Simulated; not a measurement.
System: tetradymite Bi2Te3. Method: PBEsol (plane waves, PAW).

Total energies, extrapolated to zero smearing (they compare only within this program, potentials and cutoff):

| system | energy (eV/atom) |
|---|---|
| tetradymite Bi2Te3, relaxed | -9037.9327 |
| rhombohedral A7 Bi | -12242.0009 |
| trigonal Te | -6901.5138 |

Task: Work out the formation enthalpy per atom.

Result: ΔH_f ≈ ΔE = -9037.9327 − [2 × (-12242.0009) + 3 × (-6901.5138)]/5 = -0.224 eV/atom (0 K, no vibrations). The reference value is -0.163 ± 0.004 eV/atom (measured, 298 K, copied from a table, unchecked, no zero-point or thermal correction; as tabulated in Wang et al. (2021), doi:10.1038/s41598-021-94550-5), a difference of -0.061 eV/atom.

Spin–orbit coupling, which matters for such heavy atoms, is left out.

The PAW data were made under PBE.

Note: the cell comes from a level without a dispersion term, which matters for the spacing of layers, chains or molecules.
